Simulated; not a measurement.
**MgNaH (singlet): from Hartree-Fock to the top rungs at scale of all distances = 1.736, cc-pVTZ**

How much of the correlation energy of MgNaH (singlet) does each wave-function method recover here?

Method: cc-pVTZ, core rule «outside noble gas», up to 10 orbitals frozen; program: unnamed code, Gaussian basis.

The runs, in order: UHF; CCSD(T) on RHF; CCSD(T) on UHF; BCCD(T) on RHF; CCSDT(Q) on RHF; CCSDT(Q) on UHF; Full CI.

29 further runs of the same task are left out: 16 for a known fault of the program, 12 that didn't finish, 1 set aside as unsound or not needed.

## (1) The geometry

The geometry derives from a PBE0/def2-TZVP stationary point (not a proven minimum). All distances are scaled together.

3 atoms, charge 0, spin multiplicity 1.

Atoms are counted from 1 here; the program's logs count them from 0.

No contacts short enough for the rule that draws bonds.

In the tables R marks a restricted determinant and U an unrestricted one; energies count from the table's Hartree-Fock row.

## (2) UHF

Contents of in.yaml:

```yaml
crystal:
  periodic: [false, false, false]
  atoms:
    - {symbol: Na, position_ang: [0.000000, 0.000000, 4.501795]}
    - {symbol: Mg, position_ang: [0.000000, 0.000000, -0.734154]}
    - {symbol: H, position_ang: [0.000000, 0.000000, -3.767641]}
basis:
  gaussian: {orbitals: cc-pVTZ}
magnetization: {spin_polarized: true, initial_magnetization: 0}
hamiltonian: {xc: hf}
output: {orbitals: {seedname: orbitals}}
```

Command:

```bash
$ dft run in.yaml --threads 1 --pin off --events-out ev --progress --plain --max-ram 2393MiB
```

The log of the run:

```text
Functional definition: HF
  name "HF"
  cite "Fock, Z. Phys. 61, 126 (1930) doi:10.1007/BF01340294"
  parent pbe
  exchange = exact_x
  correlation = 0
732 factors; their error is unknown
mean field evaluation 1: about -9845.5762 eV, gradient 8.0e0 eV
mean field evaluation 2: about -9836.8746 eV, gradient 1.4e1 eV
mean field evaluation 4: about -9847.4541 eV, gradient 1.4e0 eV
mean field evaluation 8: about -9847.5788 eV, gradient 5.4e-2 eV
mean field evaluation 16: about -9848.3126 eV, gradient 1.3e0 eV
mean field evaluation 32: about -9849.2321 eV, gradient 1.7e-1 eV
mean field evaluation 64: about -9844.4940 eV, gradient 7.9e0 eV
mean field evaluation 96: about -9847.2645 eV, gradient 3.6e0 eV
mean field evaluation 128: about -9846.9397 eV, gradient 2.6e0 eV
mean field evaluation 160: about -9848.4969 eV, gradient 8.4e-1 eV
mean field -9849.78100040 eV, -361.9727753432 hartree, gradient 1.4e-5 eV, S^2 1.130092; 5 other end points of the search recorded, 0 dependent functions left out
reference -9849.78100040 eV, -361.9727753432 hartree; 12, 12 occupied and 70, 70 virtual orbitals, 732 factors
Total energy: -9849.78100040 eV, -361.9727753432 hartree
```

Wall time 3.4 s (1 thread of Arm Neoverse V2, shared host).

From the report: ⟨S²⟩ of the determinant 1.130 (pure singlet: 0.00). The determinant is far from a pure spin state, so its energy mixes those of several spin states (harmless only where they are near-degenerate, as at dissociation).

The unrestricted solution breaks the spin symmetry, so the restricted determinant is unstable here.

## (3) CCSD(T) on RHF

in.yaml, as its differences from that of step 2:

```diff
@@ -8,4 +8,3 @@
   gaussian: {orbitals: cc-pVTZ}
-magnetization: {spin_polarized: true, initial_magnetization: 0}
-hamiltonian: {xc: hf}
-output: {orbitals: {seedname: orbitals}}
+magnetization: {spin_polarized: false}
+correlation: {method: ccsd_t, electrons: outside_noble_gas}
```

Same command.

The log of the run, cut to the lines that bear on the results:

```text
Functional definition: HF
  name "HF"
  cite "Fock, Z. Phys. 61, 126 (1930) doi:10.1007/BF01340294"
  parent pbe
[...]
453 factors; integrals over basis functions are off by at most 1.0e-3 eV
[...]
mean field -9848.12091919 eV, -361.9117684841 hartree, gradient 3.6e-6 eV, S^2 0.000000; 3 other end points of the search recorded, 0 dependent functions left out; unrestricted orbitals would lower it
[...]
unrestricted determinant -9849.78201896 eV, -361.9728127747 hartree, S^2 1.1301
10 core orbitals not correlated: weight in the atoms' cores, before any rotation towards them, 1.000 or more for the frozen orbitals, at most 0.000 for the correlated occupied ones
reference -9848.12091919 eV, -361.9117684841 hartree; 2, 2 occupied and 70, 70 virtual orbitals, 453 factors
second order -1.55314431 eV of doubles, -0.00000000 eV of singles
cycle   1  -1.82755167 eV  change   -2.7e-1 eV  update   1.5e-1
[...]
cycle  23  -2.51901347 eV  change   -9.1e-7 eV  update   8.3e-7
perturbative correction -0.29900262 eV, -0.0109881436 hartree
WARN: the results are in doubt because among natural orbitals full CI differs from the method by +0.181 eV
Total energy: -9850.93893528 eV, -362.0153286655 hartree
In doubt: among natural orbitals full CI differs from the method by +0.181 eV
```

It took 3.1 s on 1 thread of Arm Neoverse V2, shared host.

From the report: correlation -2.8180 eV; T1 0.208; largest double amplitude 0.58. Mind the lines of doubt at the end of the log.

## (4) CCSD(T) on UHF

in.yaml, as its differences from that of step 3:

```diff
@@ -8,3 +8,3 @@
   gaussian: {orbitals: cc-pVTZ}
-magnetization: {spin_polarized: false}
+magnetization: {spin_polarized: true, initial_magnetization: 0}
 correlation: {method: ccsd_t, electrons: outside_noble_gas}
```

Same command.

The log of the run, cut to the lines that bear on the results:

```text
Functional definition: HF
  name "HF"
  cite "Fock, Z. Phys. 61, 126 (1930) doi:10.1007/BF01340294"
  parent pbe
[...]
453 factors; integrals over basis functions are off by at most 1.0e-3 eV
[...]
mean field -9849.78201896 eV, -361.9728127747 hartree, gradient 6.1e-6 eV, S^2 1.130092; 18 other end points of the search recorded, 0 dependent functions left out
determinant -9849.78201896 eV, -361.9728127747 hartree, with singles and doubles -9850.80690148 eV, -362.0104765126 hartree
determinant -9848.53242517 eV, -361.9268910500 hartree, with singles and doubles -9850.23374802 eV, -361.9894135116 hartree
determinant -9848.51629953 eV, -361.9262984436 hartree, with singles and doubles -9850.24205319 eV, -361.9897187209 hartree
determinant -9848.01687827 eV, -361.9079450509 hartree, with singles and doubles -9848.31634328 eV, -361.9189501871 hartree
determinant -9847.92877924 eV, -361.9047074713 hartree, with singles and doubles -9849.33873874 eV, -361.9565225271 hartree
determinant -9847.83992503 eV, -361.9014421391 hartree, with singles and doubles -9848.86716450 eV, -361.9391924935 hartree
determinant -9846.74318090 eV, -361.8611375358 hartree, with singles and doubles -9848.03619439 eV, -361.9086549053 hartree
determinant -9848.12091919 eV, -361.9117684841 hartree, with singles and doubles -9850.65149585 eV, -362.0047654610 hartree
10 core orbitals not correlated: weight in the atoms' cores, before any rotation towards them, 1.000 or more for the frozen orbitals, at most 0.000 for the correlated occupied ones
reference -9849.78201896 eV, -361.9728127747 hartree; 2, 2 occupied and 70, 70 virtual orbitals, 453 factors
second order -0.61504070 eV of doubles, -0.00000000 eV of singles
cycle   1  -0.98193057 eV  change   -4.3e-2 eV  update   2.4e-2
[...]
cycle  25  -1.00323229 eV  change    4.7e-7 eV  update   3.1e-6
perturbative correction -0.01209747 eV, -0.0004445738 hartree
Total energy: -9850.79734872 eV, -362.0101254553 hartree
```

It took 9.5 s on 1 thread of Arm Neoverse V2, shared host.

From the report: ⟨S²⟩ of the determinant 1.130 (pure singlet: 0.00); correlation -1.0153 eV; T1 0.057; largest double amplitude 0.07. The determinant is far from a pure spin state, so its energy mixes those of several spin states (harmless only where they are near-degenerate, as at dissociation).

## (5) BCCD(T) on RHF

in.yaml, as its differences from that of step 4:

```diff
@@ -8,3 +8,3 @@
   gaussian: {orbitals: cc-pVTZ}
-magnetization: {spin_polarized: true, initial_magnetization: 0}
-correlation: {method: ccsd_t, electrons: outside_noble_gas}
+magnetization: {spin_polarized: false}
+correlation: {method: bccd_t, electrons: outside_noble_gas}
```

The command is unchanged.

The log of the run, cut to the lines that bear on the results:

```text
Functional definition: HF
  name "HF"
  cite "Fock, Z. Phys. 61, 126 (1930) doi:10.1007/BF01340294"
  parent pbe
[...]
453 factors; integrals over basis functions are off by at most 1.0e-3 eV
[...]
mean field -9848.12091919 eV, -361.9117684841 hartree, gradient 3.6e-6 eV, S^2 0.000000; 3 other end points of the search recorded, 0 dependent functions left out; unrestricted orbitals would lower it
[...]
unrestricted determinant -9849.78201896 eV, -361.9728127747 hartree, S^2 1.1301
10 core orbitals not correlated: weight in the atoms' cores, before any rotation towards them, 1.000 or more for the frozen orbitals, at most 0.000 for the correlated occupied ones
reference -9848.12091919 eV, -361.9117684841 hartree; 2, 2 occupied and 70, 70 virtual orbitals, 453 factors
second order -1.55314431 eV of doubles, -0.00000000 eV of singles
cycle   1  -1.85052166 eV  change   -3.0e-1 eV  update   1.5e-1
[...]
cycle  22  -2.58460186 eV  change   -1.3e-6 eV  update   3.2e-6
perturbative correction -0.14819049 eV, -0.0054459000 hartree
WARN: these amplitudes may be one of several solutions (largest doubles amplitude 0.59, level shift 0.00 eV)
Total energy: -9850.85371153 eV, -362.0121967504 hartree
```

It took 4.1 s on 1 thread of Arm Neoverse V2, shared host.

From the report: correlation -2.7328 eV; largest double amplitude 0.59. The report flags that the cluster equations may have other roots.

## (6) CCSDT(Q) on RHF

in.yaml, as its differences from that of step 5:

```diff
@@ -9,2 +9,2 @@
 magnetization: {spin_polarized: false}
-correlation: {method: bccd_t, electrons: outside_noble_gas}
+correlation: {method: ccsdt_q, electrons: outside_noble_gas}
```

The command is unchanged.

The log of the run, cut to the lines that bear on the results:

```text
Functional definition: HF
  name "HF"
  cite "Fock, Z. Phys. 61, 126 (1930) doi:10.1007/BF01340294"
  parent pbe
[...]
871 factors; integrals over basis functions are off by at most 1.9e-7 eV
[...]
mean field -9848.12090932 eV, -361.9117681216 hartree, gradient 2.3e-6 eV, S^2 0.000000; 3 other end points of the search recorded, 0 dependent functions left out; unrestricted orbitals would lower it
[...]
unrestricted determinant -9849.78202087 eV, -361.9728128448 hartree, S^2 1.1301
10 core orbitals not correlated: weight in the atoms' cores, before any rotation towards them, 1.000 or more for the frozen orbitals, at most 0.000 for the correlated occupied ones
reference -9848.12090932 eV, -361.9117681216 hartree; 2, 2 occupied and 70, 70 virtual orbitals, 871 factors
second order -1.55320182 eV of doubles, -0.00000000 eV of singles
cycle   1  -1.82754518 eV  change   -2.7e-1 eV  update   1.5e-1
[...]
cycle  30  -2.73498742 eV  change    7.3e-8 eV  update   3.3e-7
perturbative correction 0.04807358 eV, 0.0017666714 hartree
WARN: these amplitudes may be one of several solutions (largest doubles amplitude 0.75, level shift 0.00 eV)
Total energy: -9850.80782316 eV, -362.0105103839 hartree
```

Run time: 20 s. Hardware: 1 thread of Arm Neoverse V2, shared host; peak memory 0.29 GiB.

From the report: correlation -2.6869 eV; T1 0.262; largest double amplitude 0.75. The report flags that the cluster equations may have other roots.

## (7) CCSDT(Q) on UHF

in.yaml, as its differences from that of step 6:

```diff
@@ -8,3 +8,3 @@
   gaussian: {orbitals: cc-pVTZ}
-magnetization: {spin_polarized: false}
+magnetization: {spin_polarized: true, initial_magnetization: 0}
 correlation: {method: ccsdt_q, electrons: outside_noble_gas}
```

The command is unchanged.

The log of the run, cut to the lines that bear on the results:

```text
Functional definition: HF
  name "HF"
  cite "Fock, Z. Phys. 61, 126 (1930) doi:10.1007/BF01340294"
  parent pbe
[...]
871 factors; integrals over basis functions are off by at most 1.9e-7 eV
[...]
mean field -9849.78202087 eV, -361.9728128449 hartree, gradient 2.5e-6 eV, S^2 1.130091; 18 other end points of the search recorded, 0 dependent functions left out
determinant -9849.78202087 eV, -361.9728128449 hartree, with singles and doubles -9850.80690730 eV, -362.0104767266 hartree
determinant -9848.53242520 eV, -361.9268910509 hartree, with singles and doubles -9850.23397504 eV, -361.9894218545 hartree
determinant -9848.51629174 eV, -361.9262981572 hartree, with singles and doubles -9850.24209157 eV, -361.9897201315 hartree
determinant -9848.01688413 eV, -361.9079452661 hartree, with singles and doubles -9848.31634735 eV, -361.9189503365 hartree
determinant -9847.92878858 eV, -361.9047078144 hartree, with singles and doubles -9849.33868248 eV, -361.9565204597 hartree
determinant -9847.83993523 eV, -361.9014425140 hartree, with singles and doubles -9848.86620109 eV, -361.9391570889 hartree
determinant -9846.74326465 eV, -361.8611406137 hartree, with singles and doubles -9848.03623691 eV, -361.9086564678 hartree
determinant -9848.12090932 eV, -361.9117681216 hartree, with singles and doubles -9850.65151921 eV, -362.0047663194 hartree
10 core orbitals not correlated: weight in the atoms' cores, before any rotation towards them, 1.000 or more for the frozen orbitals, at most 0.000 for the correlated occupied ones
reference -9849.78202087 eV, -361.9728128449 hartree; 2, 2 occupied and 70, 70 virtual orbitals, 871 factors
second order -0.61504425 eV of doubles, -0.00000000 eV of singles
cycle   1  -0.76936371 eV  change   -1.5e-1 eV  update   6.8e-2
[...]
cycle  10  -1.03592278 eV  change   -1.1e-7 eV  update   1.7e-7
perturbative correction -0.00636171 eV, -0.0002337884 hartree
Total energy: -9850.82430535 eV, -362.0111160932 hartree
```

Run time: 2 min. Hardware: 1 thread of Arm Neoverse V2, shared host; peak memory 0.63 GiB.

From the report: ⟨S²⟩ of the determinant 1.130 (pure singlet: 0.00); correlation -1.0423 eV; T1 0.074; largest double amplitude 0.18. The determinant is far from a pure spin state, so its energy mixes those of several spin states (harmless only where they are near-degenerate, as at dissociation).

## (8) Full CI

in.yaml, as its differences from that of step 7:

```diff
@@ -8,3 +8,2 @@
   gaussian: {orbitals: cc-pVTZ}
-magnetization: {spin_polarized: true, initial_magnetization: 0}
-correlation: {method: ccsdt_q, electrons: outside_noble_gas}
+correlation: {method: fci, electrons: outside_noble_gas}
```

Launched as before.

The log of the run, cut to the lines that bear on the results:

```text
Functional definition: HF
  name "HF"
  cite "Fock, Z. Phys. 61, 126 (1930) doi:10.1007/BF01340294"
  parent pbe
[...]
871 factors; integrals over basis functions are off by at most 1.9e-7 eV
[...]
mean field -9848.12090932 eV, -361.9117681216 hartree, gradient 2.3e-6 eV, S^2 0.000000; 3 other end points of the search recorded, 0 dependent functions left out; unrestricted orbitals would lower it
[...]
unrestricted determinant -9849.78202087 eV, -361.9728128448 hartree, S^2 1.1301
10 core orbitals not correlated: weight in the atoms' cores, before any rotation towards them, 1.000 or more for the frozen orbitals, at most 0.000 for the correlated occupied ones
reference -9848.12090932 eV, -361.9117681216 hartree; 2, 2 occupied and 70, 70 virtual orbitals, 871 factors
state -9850.83551994 eV, -362.0115282216 hartree
Total energy: -9850.83551994 eV, -362.0115282216 hartree
```

Run time: 27 s. Hardware: 1 thread of Arm Neoverse V2, shared host; peak memory 0.4 GiB.

From the report: 1,665,232 determinants, symmetry A1.

## (9) Natural occupations

Natural occupations of the FCI state about the gap (report; correlated orbitals 1 to 10): 1.857, 1.295, 0.690, 0.061, 0.037, 0.037, 0.006, 0.003, 0.003, 0.002. The count of effectively unpaired electrons, Σ n²(2 − n)², is 1.75; a single determinant of this spin has 0.

## (10) Misses and costs

The yardstick is full CI for this spin, exact in this basis with these frozen cores. Rows without a time come out of other runs: HF, MP2 and CCSD of CCSD(T), CCSDT of CCSDT(Q).

Differences are taken before rounding.

| method | energy from the lowest RHF (kJ/mol) | from FCI (kJ/mol) | time |
| --- | --- | --- | --- |
| RHF | 0.0 | +261.9 |  |
| UHF | -160.3 | +101.6 |  |
| RMP2 | -149.9 | +112.1 |  |
| UMP2 | -219.6 | +42.3 |  |
| RCCSD | -243.0 | +18.9 |  |
| UCCSD | -257.1 | +4.9 |  |
| RCCSD(T) | -271.9 | -10.0 | 3.1 s |
| UCCSD(T) | -258.2 | +3.7 | 9.5 s |
| BCCD(T) | -263.7 | -1.8 | 4.1 s |
| RCCSDT | -263.9 | -2.0 |  |
| UCCSDT | -260.2 | +1.7 |  |
| RCCSDT(Q) | -259.2 | +2.7 | 20 s |
| UCCSDT(Q) | -260.8 | +1.1 | 2 min |
| FCI | -261.9 | 0 | 27 s |

Among the levels timed on like hardware and quicker than the yardstick, those that no quicker one beats, quickest first: RCCSD(T) (3.1 s, -10.0 kJ/mol); BCCD(T) (4.1 s, -1.8 kJ/mol).

The program flags RCCSD(T), BCCD(T), RCCSDT(Q) as in doubt (see the logs), so those rows may rest on another solution; read them beside their warnings.

## (11) Outcome

```
                         quantity                                                    value
          FCI from the RHF energy                                               -2.7146 eV
                    RMP2 from FCI                                            +112.1 kJ/mol
                    UMP2 from FCI                                             +42.3 kJ/mol
                   RCCSD from FCI                                             +18.9 kJ/mol
                RCCSD(T) from FCI                                             -10.0 kJ/mol
                UCCSD(T) from FCI                                              +3.7 kJ/mol
               RCCSDT(Q) from FCI                                              +2.7 kJ/mol
               UCCSDT(Q) from FCI                                              +1.1 kJ/mol
levels within 1 kcal/mol (43 meV)  UCCSD(T), BCCD(T), RCCSDT, UCCSDT, RCCSDT(Q), UCCSDT(Q)
                    T1 diagnostic                                                    0.208
   effectively unpaired electrons                                                     1.75
```

**Reading.** RCCSD(T) misses by -10.0 kJ/mol, 3.8 % of the correlation energy. CCSD(T) misses by -10.0 kJ/mol on the restricted determinant and by +3.7 kJ/mol on the unrestricted one; the two need not hold the same state or core. RCCSD(T), BCCD(T), RCCSDT fall below full CI, which methods that aren't variational can do. With 1.7 effectively unpaired electrons against 0 the state is strongly multireference. These misses are within one basis, not against nature.

For cost: BCCD(T) gets within 1.8 kJ/mol in 4.1 s, where FCI took 27 s; the quickest level in the cost chart, RCCSD(T), takes 3.1 s and misses by 10.0 kJ/mol.
